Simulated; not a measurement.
**Formation enthalpy from the binary oxides (SrO + TiO2 → SrTiO3; computed with TiO2 as anatase and SrTiO3 as the cubic perovskite), by level of theory**

Reference value: -0.290 eV/atom (measured, 298 K, difference of tabulated 298 K formation enthalpies; as tabulated in Friedrich et al. (2018), arXiv:1811.08952).

```json
[
 {"level (code)": "LDA", "value (eV/atom)": "-0.272"},
 {"level (code)": "PBE", "value (eV/atom)": "-0.222"},
 {"level (code)": "PBEsol", "value (eV/atom)": "-0.252"},
 {"level (code)": "PBE-D4", "value (eV/atom)": "…"},
 {"level (code)": "rVV10", "value (eV/atom)": "-0.245"},
 {"level (code)": "r²SCAN+rVV10", "value (eV/atom)": "…"},
 {"level (code)": "PBE0", "value (eV/atom)": "-0.246"}
]
```

Problem. Some entries are withheld; supply them.

Solution. 
- PBE-D4, value (eV/atom): -0.236
- r²SCAN+rVV10, value (eV/atom): -0.286

Differences against the reference: LDA +0.018 eV/atom, PBE +0.068 eV/atom, PBEsol +0.038 eV/atom, PBE-D4 +0.054 eV/atom, rVV10 +0.045 eV/atom, r²SCAN+rVV10 +0.004 eV/atom, PBE0 +0.044 eV/atom.

Once the reference is moved by up to 0.020 eV/atom (a margin picked here for doubts on the reference and the settings, and for temperature and zero-point motion) and values within 0.003 eV/atom count as equal, the nearest can be r²SCAN+rVV10 (+0.004 eV/atom) or LDA (+0.018 eV/atom). Among them PBE (+0.068 eV/atom) misses by most. Within 0.1 eV/atom: LDA, PBE, PBEsol, PBE-D4, rVV10, r²SCAN+rVV10, PBE0.

The measured value isn't corrected to a static lattice, so vibrations enter the comparison.  LDA, PBE, PBEsol, PBE-D4, rVV10, r²SCAN+rVV10: the relaxation could not lower the start's symmetry, so the cell can be a saddle point above a distorted one. Values are at the level's own relaxed cell; PBE0 at the r²SCAN cell. The program's density-functional and Hartree–Fock values are scalar-relativistic unless marked +SOC, with PAW data made under PBE.

Differences are worked out from the printed values.
